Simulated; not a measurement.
**BaZrO$_{3}$, first-principles data**

BaZrO₃:
```yaml
crystal:
  lattice:
    - [4.18063, 0.00000, 0.00000]
    - [0.00000, 4.18063, 0.00000]
    - [0.00000, 0.00000, 4.18063]
  atoms:
    - { symbol: O, position: [0.00000, 0.50000, 0.50000] }
    - { symbol: O, position: [0.50000, 0.00000, 0.50000] }
    - { symbol: O, position: [0.50000, 0.50000, 0.00000] }
    - { symbol: Ba, position: [0.00000, 0.00000, 0.00000] }
    - { symbol: Zr, position: [0.50000, 0.50000, 0.50000] }
```

Space group Pm-3m (No. 221), cubic perovskite; conventional cell a = b = c = 4.181 Å, α = β = γ = 90.00°.

Method: DFT-PBEsol with PAW potentials. Geometry: relaxed at this level of theory. Other levels are named where they apply.

Cell and energy:

| Quantity | Value |
|---|---|
| Volume per atom | 14.61 Å³ |
| Density | 6.28 g/cm³ |
| Formation energy from the elements (no fitted shifts) | -3.34 eV/atom |

Electronic structure:

| Quantity | Value |
|---|---|
| Band gap | 3.17 eV (indirect) |
| Valence-band maximum | on the R–M line, 3 % of the way from R |
| Conduction-band minimum | at Γ |
| Smallest direct gap on the standard path | 3.36 eV |
| Electron effective mass, band 1 of 3 at the edge | 2.7 along [100], 0.69 along [110], 0.55 along [111] (mₑ) |
| Electron effective mass, band 2 of 3 at the edge | 0.34 along [100], 0.54 along [110], 0.45 along [111] (mₑ) |
| Electron effective mass, band 3 of 3 at the edge | 0.34 along [100], 0.34 along [110], 0.45 along [111] (mₑ) |
| Electron effective mass with spin–orbit coupling, band 1 of 2 at the edge | 0.82 along [100], 0.61 along [110], 0.51 along [111] (mₑ) |
| Electron effective mass with spin–orbit coupling, band 2 of 2 at the edge | 0.34 along [100], 0.40 along [110], 0.46 along [111] (mₑ) |
| HSE06 gap on the PBEsol cell | 4.73 eV |
| Gap with spin–orbit coupling | 3.14 eV |

Mechanics:

| Item | Value |
|---|---|
| Bulk modulus (Birch–Murnaghan fit) | 163 GPa |
| Pressure derivative B′ | 4.4 |
| Elastic constants (relaxed ions, GPa) | C11 = 323, C12 = 82.6, C44 = 85.3 |
| Mechanical stability | stable (all eigenvalues of C positive) |
| Hill bulk and shear moduli | 163 and 97.9 GPa |
| Young's modulus | 245 GPa |
| Poisson's ratio | 0.25 |
| Debye temperature from the elastic constants | 534 K |

Dielectric response:

| Quantity | Value |
|---|---|
| Electronic dielectric constant ε∞ (DFPT) | 4.93 |
| Static dielectric constant ε0 (ions relaxed, cell fixed) | 74.8 |
| Born charges (a third of the trace) | O -2.95, Ba +2.75, Zr +6.10 e |

Phonons:

| Quantity | Value |
|---|---|
| Highest zone-centre frequency (without LO–TO term) | 62.3 meV |
| Zone-centre stability | no imaginary mode at Γ |

Measured values beside these (the calculation is for a static lattice, so differences also hold thermal and zero-point effects unless the basis says static lattice):

| quantity | measured | PBEsol | basis and source |
|---|---|---|---|
| gap (eV) | 5.30 | 3.17 (3.14 with spin–orbit coupling); HSE06 4.73 | optical gap; temperature not stated; as given in Woong-Jhae Lee, Hyung Joon Kim, Jeonghun Kang et al., Annual Review of Materials Research (2017), arXiv:1707.09778 |
| a (Å) | 4.191 | 4.181 | temperature not stated; as given in arXiv:1010.1170 |
| B₀ (GPa) | 189 | 163 | temperature not stated; as given in M. Sepliarsky, R. Machado, S. Tinte et al., Physical review. B. (2023), arXiv:2212.03924 |
| ε0 | 47.0 | 74.8 | 0 K or low temperature; 0 K; as given in arXiv:cond-mat/0603674 |
| ΔH_f (eV/atom) | -3.69 | -3.34 | room temperature; 298 K; as given in arXiv:1811.08952 |

The PBEsol relaxation kept the symmetry of its start. No spin polarisation was allowed. The references are the lowest solids computed at this level, not always the standard phases (solids in place of the gases). Spin–orbit coupling is left out wherever it is not named.

Potentials: the later of the program's two PAW sets.
